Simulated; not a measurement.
bcc Na, treated with LDA (plane waves, PAW).

Settings: plane-wave cutoff 520 eV, 22×22×22 k mesh, Fermi–Dirac smearing of a width set by the program, scalar-relativistic PAW data made under PBE.

Computed at the level's own relaxed cell.

```
Na
1.0
   -2.02709     2.02709     2.02709
    2.02709    -2.02709     2.02709
    2.02709     2.02709    -2.02709
Na
1
Direct
  0.00000   0.00000   0.00000
```

Give the elastic tensor (Voigt notation, GPa, ions relaxed, in the Cartesian axes of the cell as printed).


```
   10.4     8.5     8.5     0.0     0.0     0.0
    8.5    10.4     8.5     0.0     0.0     0.0
    8.5     8.5    10.4     0.0     0.0     0.0
    0.0     0.0     0.0     7.2     0.0     0.0
    0.0     0.0     0.0     0.0     7.2     0.0
    0.0     0.0     0.0     0.0     0.0     7.2
```

Measured, for comparison: elastic constant C11 8.2 GPa, elastic constant C12 6.7 GPa, elastic constant C44 5.53 GPa (temperature not stated, no zero-point or thermal correction; as tabulated in arXiv:1601.06701). Computed (rounded) less measured: elastic constant C11 +27 %, elastic constant C12 +27 %, elastic constant C44 +31 %.

Static lattice: no zero-point or thermal effects.

The program is a first-principles code.
